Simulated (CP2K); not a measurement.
# HF/3-21G run of C3H5N (propanenitrile)

What is the energy change on altering one bond length of C3H5N (propanenitrile) at HF/3-21G? 

Program for the calculation: CP2K 2026.2.

9 further runs of the same task are left out: 5 that didn't finish, 4 set aside as unsound or not needed.

**Experimental background.**

NIST CCCBDB quotes, for the gas: dipole moment 4.02 D.

The runs below are set against these values where they give the same quantity.

## (1) Starting point

C3H5N: 9 atoms, total charge 0, spin state singlet. As SMILES, `CCC#N`. Geometry: relaxed at PBE0-D4/def2-TZVP.

Bond lengths: C1–C2 1.526 Å, C2–C3 1.455 Å, C3–N4 1.150 Å, C1–H5 1.091 Å, C1–H6 1.091 Å, C1–H7 1.091 Å, C2–H8 1.094 Å, C2–H9 1.094 Å. Some angles: C1–C2–C3 112.4°, C2–C3–N4 179.0°, C1–C2–H8 110.8°, C1–C2–H9 110.8°, C3–C2–H8 108.0°, C3–C2–H9 108.0°, C2–C1–H5 110.9°, C2–C1–H6 109.9°, C2–C1–H7 110.9°, H8–C2–H9 106.7°.

## (2) A single-point energy at HF/3-21G

Contents of molecule.xyz:

```xyz
9

C     -0.406530     0.827960    -0.438170
C     -0.117130    -0.318420     0.526230
C      0.980750    -1.159530     0.075140
N      1.850440    -1.812720    -0.296990
H     -0.677880     0.448780    -1.424000
H     -1.233850     1.430130    -0.060230
H      0.466080     1.472300    -0.550620
H     -0.999220    -0.953050     0.650040
H      0.137320     0.064530     1.518590
```

Contents of calc.inp:

```
&FORCE_EVAL
  METHOD Quickstep
  &DFT
    BASIS_SET_FILE_NAME ./3_21g.basis
    POTENTIAL_FILE_NAME POTENTIAL
    &QS
      METHOD GAPW
      EPS_DEFAULT 1.0E-10
    &END QS
    &MGRID
      CUTOFF 280
      REL_CUTOFF 50
      NGRIDS 4
    &END MGRID
    ! no periodic images
    &POISSON
      PERIODIC NONE
      POISSON_SOLVER MULTIPOLE
    &END POISSON
    ! SCF settings
    &SCF
      SCF_GUESS ATOMIC
      EPS_SCF 1.0E-07
      MAX_SCF 150
      ADDED_MOS 3
      &DIAGONALIZATION
        ALGORITHM STANDARD
      &END DIAGONALIZATION
      &MIXING
        METHOD DIRECT_P_MIXING
        ALPHA 0.4
      &END MIXING
    &END SCF
    ! functional
    &XC
      &XC_FUNCTIONAL NONE
      &END XC_FUNCTIONAL
      &HF
        FRACTION 1
        &SCREENING
          EPS_SCHWARZ 1.0E-10
        &END SCREENING
        &MEMORY
          MAX_MEMORY 1050
        &END MEMORY
      &END HF
    &END XC
    &PRINT
      &MOMENTS
        PERIODIC F
        REFERENCE COM
        MAX_MOMENT 1
      &END MOMENTS
      &MO ON
        ENERGIES T
        OCCUPATION_NUMBERS T
        NDIGITS 6
        &EACH
          QS_SCF 0
        &END EACH
        ADD_LAST NUMERIC
      &END MO
      &LOWDIN ON
      &END LOWDIN
      &HIRSHFELD OFF
      &END HIRSHFELD
    &END PRINT
  &END DFT
  &SUBSYS
    &CELL
      ABC 10.1 10.3 9.9
      PERIODIC NONE
    &END CELL
    &TOPOLOGY
      COORD_FILE_NAME molecule.xyz
      COORD_FILE_FORMAT XYZ
      &CENTER_COORDINATES
      &END CENTER_COORDINATES
    &END TOPOLOGY
    &KIND C
      BASIS_SET 3-21G
      POTENTIAL ALL
      LEBEDEV_GRID 194
      RADIAL_GRID 100
    &END KIND
    &KIND N
      BASIS_SET 3-21G
      POTENTIAL ALL
      LEBEDEV_GRID 194
      RADIAL_GRID 100
    &END KIND
    &KIND H
      BASIS_SET 3-21G
      POTENTIAL ALL
      LEBEDEV_GRID 194
      RADIAL_GRID 100
    &END KIND
  &END SUBSYS
&END FORCE_EVAL

&GLOBAL
  PROJECT_NAME calc
  RUN_TYPE ENERGY
  PRINT_LEVEL MEDIUM
&END GLOBAL
```

Launch:

```sh
$ OMP_NUM_THREADS=1 cp2k.psmp calc.inp > calc.out
```

What it wrote:

```text
CP2K| version string:                                       CP2K version 2026.2
[...]
 GLOBAL| Method name                                                        CP2K
[...]
 GLOBAL| Run type                                                         ENERGY
[...]
 DFT| Spin restricted Kohn-Sham (RKS) calculation                            RKS
 DFT| Multiplicity                                                             1
[...]
 DFT| Charge                                                                   0
[...]
 QS| Method:                                                                GAPW
[...]
 QS| Density cutoff [a.u.]:                                                140.0
[...]
 QS| Relative density cutoff [a.u.]:                                        25.0
[...]
                             - Atoms:                                          9
[...]
                             - Spherical basis functions:                     46
[...]
 Number of electrons:                                                         30
[...]
     1 P_Mix/Diag. 0.40E+00    0.5     0.79308695      -171.2694460559 -1.71E+02
[...]
    18 DIIS/Diag.  0.97E-07    0.2     0.00000002      -170.0112678058  2.56E-13
  *** SCF run converged in    18 steps ***
[...]
  Overlap energy of the core charge distribution:               0.00003613017136
  Self energy of the core charge distribution:               -142.19018639468518
  Core Hamiltonian energy:                                    -26.37658619846883
  Hartree energy:                                              55.16782475886690
  Exchange-correlation energy:                                  0.00000000000000
  Hartree-Fock Exchange energy:                               -23.78302828059433
[...]
                     Mulliken Population Analysis
 #  Atom  Element  Kind  Atomic population                           Net charge
       1     C        1          6.569932                             -0.569932
       2     C        1          6.477916                             -0.477916
       3     C        1          5.654446                              0.345554
       4     N        2          7.515733                             -0.515733
       5     H        3          0.773496                              0.226504
       6     H        3          0.780955                              0.219045
       7     H        3          0.773217                              0.226783
       8     H        3          0.727079                              0.272921
       9     H        3          0.727227                              0.272773
 # Total charge                             30.000000                 -0.000000
[...]
  Dipole moment [Debye]
    X= -0.2986897E+01 Y=  0.2411728E+01 Z=  0.1081325E+01  Total=      3.9883898
 ENERGY| Total FORCE_EVAL ( QS ) energy [hartree]           -170.011267805805858
[...]
```

It took 4.8 s on 1 thread of Arm Neoverse V2, shared host; peak memory 0.53 GiB.

## (3) The distorted shape at the same level

Contents of molecule.inp:

```
&GLOBAL
  PROJECT_NAME molecule
  RUN_TYPE ENERGY
  PRINT_LEVEL MEDIUM
&END GLOBAL
&FORCE_EVAL
  METHOD Quickstep
  &DFT
    BASIS_SET_FILE_NAME ./3_21g.basis
    POTENTIAL_FILE_NAME POTENTIAL
    CHARGE 0
    MULTIPLICITY 1
    &QS
      METHOD GAPW
      EPS_DEFAULT 1.0E-10
    &END QS
    &MGRID
      CUTOFF 280
      REL_CUTOFF 50
      NGRIDS 4
    &END MGRID
    &POISSON
      PERIODIC NONE
      POISSON_SOLVER MULTIPOLE
    &END POISSON
    &SCF
      SCF_GUESS ATOMIC
      EPS_SCF 1.0E-06
      MAX_SCF 50
      &OT ON
        MINIMIZER DIIS
        PRECONDITIONER FULL_SINGLE_INVERSE
      &END OT
      &OUTER_SCF
        EPS_SCF 1.0E-06
        MAX_SCF 5
      &END OUTER_SCF
    &END SCF
    &XC
      &XC_FUNCTIONAL NONE
      &END XC_FUNCTIONAL
      &HF
        FRACTION 1
        &SCREENING
          EPS_SCHWARZ 1.0E-10
          SCREEN_ON_INITIAL_P F
        &END SCREENING
        &INTERACTION_POTENTIAL
          POTENTIAL_TYPE COULOMB
        &END INTERACTION_POTENTIAL
        &MEMORY
          MAX_MEMORY 1050
        &END MEMORY
      &END HF
    &END XC
    &PRINT
      &MOMENTS
        PERIODIC F
        REFERENCE COM
        MAX_MOMENT 1
      &END MOMENTS
      &MO_CUBES
        NLUMO 1
        NHOMO -1
        WRITE_CUBE F
      &END MO_CUBES
      &LOWDIN ON
      &END LOWDIN
      &HIRSHFELD OFF
      &END HIRSHFELD
    &END PRINT
  &END DFT
  &SUBSYS
    &CELL
      ABC [angstrom] 10.1 10.5 10.1
      PERIODIC NONE
    &END CELL
    &COORD
      UNIT bohr
      C     -0.8502464     1.8895012    -1.1013324
      C     -0.2213436    -0.6017266     0.9944306
      C      1.8533489    -2.1911941     0.1419940
      N      3.4968248    -3.4255443    -0.5612298
      H     -1.3630235     1.1729549    -2.9642811
      H     -2.4136546     3.0274376    -0.3871293
      H      0.7987475     3.1071274    -1.3138321
      H     -1.8882521    -1.8010035     1.2283976
      H      0.2594972     0.1219440     2.8697192
    &END COORD
    &TOPOLOGY
      &CENTER_COORDINATES
      &END CENTER_COORDINATES
    &END TOPOLOGY
    &KIND C
      BASIS_SET 3-21G
      POTENTIAL ALL
      LEBEDEV_GRID 194
      RADIAL_GRID 100
    &END KIND
    &KIND N
      BASIS_SET 3-21G
      POTENTIAL ALL
      LEBEDEV_GRID 194
      RADIAL_GRID 100
    &END KIND
    &KIND H
      BASIS_SET 3-21G
      POTENTIAL ALL
      LEBEDEV_GRID 194
      RADIAL_GRID 100
    &END KIND
  &END SUBSYS
&END FORCE_EVAL
```

Launch:

```sh
$ OMP_NUM_THREADS=1 cp2k.psmp -i molecule.inp > molecule.out 2>&1
```

What it wrote:

```text
CP2K| version string:                                       CP2K version 2026.2
[...]
 GLOBAL| Method name                                                        CP2K
[...]
 GLOBAL| Run type                                                         ENERGY
[...]
 DFT| Spin restricted Kohn-Sham (RKS) calculation                            RKS
 DFT| Multiplicity                                                             1
[...]
 DFT| Charge                                                                   0
[...]
 QS| Method:                                                                GAPW
[...]
 QS| Density cutoff [a.u.]:                                                140.0
[...]
 QS| Relative density cutoff [a.u.]:                                        25.0
[...]
                             - Atoms:                                          9
[...]
                             - Spherical basis functions:                     46
[...]
 Number of electrons:                                                         30
[...]
     1 OT DIIS     0.80E-01    0.5     0.65717228      -162.4768949630 -1.62E+02
[...]
    49 OT DIIS     0.80E-01    0.2     0.00000096      -169.9942027632 -4.67E-11
  *** SCF run converged in    49 steps ***
[...]
  Overlap energy of the core charge distribution:               0.00003606700915
  Self energy of the core charge distribution:               -142.19018639468518
  Core Hamiltonian energy:                                    -26.63961277733098
  Hartree energy:                                              55.40206755106823
  Exchange-correlation energy:                                  0.00000000000000
  Hartree-Fock Exchange energy:                               -23.69409618173198
[...]
                     Mulliken Population Analysis
 #  Atom  Element  Kind  Atomic population                           Net charge
       1     C        1          6.565124                             -0.565124
       2     C        1          6.451085                             -0.451085
       3     C        1          5.669234                              0.330766
       4     N        2          7.518562                             -0.518562
       5     H        3          0.774220                              0.225780
       6     H        3          0.782864                              0.217136
       7     H        3          0.773957                              0.226043
       8     H        3          0.732390                              0.267610
       9     H        3          0.732565                              0.267435
 # Total charge                             30.000000                 -0.000000
[...]
  Dipole moment [Debye]
    X= -0.3038302E+01 Y=  0.2578404E+01 Z=  0.9539892E+00  Total=      4.0975046
[...]
 HOMO - LUMO gap [eV] :   17.279441
 ENERGY| Total FORCE_EVAL ( QS ) energy [hartree]           -169.994202763174798
[...]
```

It took 24 s on 1 thread of Arm Neoverse V2, shared host; peak memory 0.56 GiB.

## (4) What came out

Level: HF/3-21G.

```
                                                         quantity          value
                                        first shape: total energy  -170.01127 Eh
                                       first shape: dipole moment         3.99 D
                                         first shape: HOMO energy      -12.35 eV
                                         first shape: LUMO energy        5.67 eV
                                       first shape: HOMO–LUMO gap       18.02 eV
                                    distorted shape: total energy  -169.99420 Eh
                                   distorted shape: dipole moment         4.10 D
                                     distorted shape: HOMO energy      -11.98 eV
                                     distorted shape: LUMO energy        5.30 eV
                                   distorted shape: HOMO–LUMO gap       17.28 eV
energy change with the C1–C2 bond stretched from 1.526 to 1.755 Å       0.464 eV
```

With the C1–C2 bond stretched from 1.526 to 1.755 Å the energy rises by 0.46 eV (44.8 kJ/mol). The first shape isn't relaxed at this level, so the change isn't measured from a minimum. Experiment gives 4.02 D for the dipole moment (NIST CCCBDB), so the computed value is 0.03 D (0.8 %) too low.
